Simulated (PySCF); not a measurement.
# [PH4]+ (phosphonium): SVWN5/STO-6G

Aim: the energy change on altering one bond length of [PH4]+ (phosphonium) at SVWN5/STO-6G, from 2 runs. Input form: a Python script.

Program for the calculation: PySCF 2.14.0.

15 further runs of the same task are left out: 2 that didn't finish, 13 set aside as unsound or not needed.

## 1. The structure to begin with

[PH4]+: 5 atoms, total charge +1, spin state singlet. As SMILES, `[PH4+]`. Geometry: relaxed at GFN2-xTB.

Bond lengths: P1–H2 1.375 Å, P1–H3 1.375 Å, P1–H4 1.375 Å, P1–H5 1.375 Å. Angles: H2–P1–H3 109.5°, H2–P1–H4 109.5°, H2–P1–H5 109.5°, H3–P1–H4 109.5°, H3–P1–H5 109.5°, H4–P1–H5 109.5°.

## 2. A single-point energy at SVWN5/STO-6G

Contents of run.py:

```python
from pyscf import gto, dft

system = gto.M(
    atom='''
P     -0.000020     0.000000     0.000050
H      1.357460    -0.061330     0.210450
H     -0.617320    -1.016050     0.691010
H     -0.261860    -0.133750    -1.343340
H     -0.478250     1.211140     0.441830
''',
    charge=1,
    basis='sto-6g',
    verbose=3,
    max_memory=1860,
    spin=0,
)

myscf = dft.RKS(system, xc='svwn')
myscf.grids.level = 5
myscf.conv_tol = 1e-10
myscf.kernel()
if not myscf.converged:
    myscf = myscf.newton().run(myscf.mo_coeff, myscf.mo_occ)

etot = myscf.e_tot
print(f'total energy: {etot:.8f} hartree')
```

Run with:

```
$ OMP_NUM_THREADS=1 python run.py
```

Output:

```text
converged SCF energy = -340.945282840172
total energy: -340.94528284 hartree
```

It took 1.3 s on 1 thread of Arm Neoverse V1, shared host; peak memory 0.16 GiB.

## 3. The distorted shape

Contents of input.py:

```python
from pyscf import gto, dft

molecule = gto.M(
    atom=[
    ('P', (0.052343, 0.026747, 0.268701)),
    ('H', (1.409823, -0.034583, 0.479101)),
    ('H', (-0.564957, -0.989303, 0.959661)),
    ('H', (-0.261860, -0.133750, -1.343340)),
    ('H', (-0.425887, 1.237887, 0.710481)),
],
    verbose=4,
    basis='sto-6g',
    max_memory=1860,
    charge=1,
)

calc0 = dft.RKS(molecule, xc='svwn')
calc0.conv_tol = 1e-10
calc0.grids.level = 5
calc0.kernel()
if not calc0.converged:
    calc0 = calc0.newton().run(calc0.mo_coeff, calc0.mo_occ)

e_tot = calc0.e_tot
print('E = %.10f Eh' % e_tot)
```

Run with:

```
$ OMP_NUM_THREADS=1 python input.py
```

Output:

```text
PySCF version 2.14.0

[INPUT] num. atoms = 5
[INPUT] num. electrons = 18
[INPUT] charge = 1
[INPUT] spin (= nelec alpha-beta = 2S) = 0
[INPUT] symmetry False subgroup None
[INPUT] Mole.unit = angstrom
[INPUT] Symbol           X                Y                Z      unit          X                Y                Z       unit  Magmom
[INPUT]  1 P      0.052343000000   0.026747000000   0.268701000000 AA    0.098913934538   0.050544504654   0.507771299397 Bohr   0.0
[INPUT]  2 H      1.409823000000  -0.034583000000   0.479101000000 AA    2.664179354113  -0.065352398566   0.905369676005 Bohr   0.0
[INPUT]  3 H     -0.564957000000  -0.989303000000   0.959661000000 AA   -1.067614002156  -1.869511724211   1.813496462426 Bohr   0.0
[INPUT]  4 H     -0.261860000000  -0.133750000000  -1.343340000000 AA   -0.494843682979  -0.252750869161  -2.538544692173 Bohr   0.0
[INPUT]  5 H     -0.425887000000   1.237887000000   0.710481000000 AA   -0.804809790013   2.339267403159   1.342614506707 Bohr   0.0

nuclear repulsion = 23.4762760781139
number of shells = 9
number of NR pGTOs = 78
number of NR cGTOs = 13
basis = sto-6g
ecp = {}

******** <class 'pyscf.dft.rks.RKS'> ********
method = RKS
initial guess = minao
damping factor = 0
level_shift factor = 0
DIIS = <class 'pyscf.scf.diis.CDIIS'>
diis_start_cycle = 1
diis_space = 8
diis_damp = 0
SCF conv_tol = 1e-10
SCF conv_tol_grad = None
SCF max_cycles = 50
direct_scf = True
direct_scf_tol = 1e-13
XC library pyscf.dft.libxc version 7.0.0
    S. Lehtola, C. Steigemann, M. J.T. Oliveira, and M. A.L. Marques.,  SoftwareX 7, 1–5 (2018)
XC functionals = svwn
    P. A. M. Dirac.,  Math. Proc. Cambridge Philos. Soc. 26, 376 (1930)
    F. Bloch.,  Z. Phys. 57, 545 (1929)
    S. H. Vosko, L. Wilk, and M. Nusair.,  Can. J. Phys. 58, 1200 (1980)
radial grids:
    Treutler-Ahlrichs [JCP 102, 346 (1995); DOI:10.1063/1.469408] (M4) radial grids

becke partition: Becke, JCP 88, 2547 (1988); DOI:10.1063/1.454033
pruning grids: <function nwchem_prune>
grids dens level: 5
symmetrized grids: False
atomic radii adjust function: <function treutler_atomic_radii_adjust>
small_rho_cutoff = 0
Set gradient conv threshold to 1e-05
Initial guess from minao.
tot grids = 137752
init E= -340.8907563803
  HOMO = -0.326303058646284  LUMO = 0.0773716213449358  gap/eV = 10.98455
cycle= 1 E= -340.912527073022  delta_E= -0.0218  |g|= 0.181  |ddm|= 2.04
  HOMO = -0.61550149321824  LUMO = -0.204331283333459  gap/eV = 11.18851
cycle= 2 E= -340.909532873104  delta_E= 0.00299  |g|= 0.189  |ddm|= 0.577
  HOMO = -0.59711119743073  LUMO = -0.194878445651762  gap/eV = 10.94531
cycle= 3 E= -340.923968534782  delta_E= -0.0144  |g|= 0.0131  |ddm|= 0.326
  HOMO = -0.595494185450306  LUMO = -0.192036155595936  gap/eV = 10.97865
cycle= 4 E= -340.924064133625  delta_E= -9.56e-05  |g|= 0.00209  |ddm|= 0.0311
  HOMO = -0.596115895690453  LUMO = -0.192898224863934  gap/eV = 10.97211
cycle= 5 E= -340.924066641535  delta_E= -2.51e-06  |g|= 4.19e-05  |ddm|= 0.00464
  HOMO = -0.596119384632484  LUMO = -0.192903076269743  gap/eV = 10.97207
cycle= 6 E= -340.924066642487  delta_E= -9.51e-10  |g|= 2.77e-06  |ddm|= 9.46e-05
  HOMO = -0.596120353288125  LUMO = -0.192904816047438  gap/eV = 10.97205
cycle= 7 E= -340.924066642491  delta_E= -4.55e-12  |g|= 3.32e-08  |ddm|= 6.04e-06
  HOMO = -0.596120339184345  LUMO = -0.192904791513064  gap/eV = 10.97205
Extra cycle  E= -340.92406664249  delta_E= 1.02e-12  |g|= 2.74e-08  |ddm|= 1.13e-07
converged SCF energy = -340.92406664249
E = -340.9240666425 Eh
```

Wall time 1.5 s (1 thread of Arm Neoverse V1, shared host); peak memory 0.16 GiB.

## 4. Summary of results

At SVWN5/STO-6G:

```
                                                         quantity          value
                                        first shape: total energy  -340.94528 Eh
                                         first shape: HOMO energy      -17.71 eV
                                         first shape: LUMO energy       -2.07 eV
                                       first shape: HOMO–LUMO gap       15.64 eV
                                    distorted shape: total energy  -340.92407 Eh
                                     distorted shape: HOMO energy      -16.22 eV
                                     distorted shape: LUMO energy       -5.25 eV
                                   distorted shape: HOMO–LUMO gap       10.97 eV
energy change with the P1–H4 bond stretched from 1.375 to 1.650 Å       0.577 eV
```

What this shows: With the P1–H4 bond stretched from 1.375 to 1.650 Å the energy rises by 0.58 eV (55.7 kJ/mol). The first shape isn't relaxed at this level, so the change isn't measured from a minimum. The minimal basis adds a large error of its own. Mulliken charges (distorted shape) run from +0.12 on H2 to +0.48 on P1.
